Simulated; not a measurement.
With DFT-PBEsol with PAW potentials, Eu in the bcc (W type) structure (Im-3m) relaxes to a = 4.234 Å.

Electronic character: metallic (no gap). The magnetic state found is ferromagnetic. The net moment is 7.21 μB per atom.

An equation-of-state fit gives a bulk modulus of 16.0 GPa. The relaxed-ion elastic constants in GPa are C11 = 17.2, C12 = 15.3, C44 = 18.2.

Measured, for comparison: B₀ (GPa) 10.9 [room temperature; as given in arXiv:1012.3782] against 16.0. The calculation is for a static lattice.

The PBEsol relaxation kept the symmetry of its start. Spin order of the final state: ferromagnetic, chosen from 3 collinear starts compared on coarse meshes (ties went to the first, and starts can fall back to one state), not a proven ground state. Textbook magnetic order: helical. The volume lies over 15 % below that of the usual cell of this phase: another minimum, or an error of the functional. Caveat: open 4f shells can settle in a state that is not the lowest. No Hubbard U is applied. As this level gives no gap, shear constants depend on the k-mesh and smearing (Fermi–Dirac, 0.1 eV here). Scalar-relativistic: spin–orbit coupling is off unless named, which matters more the heavier the elements.

Potentials: the later of the program's two PAW sets.
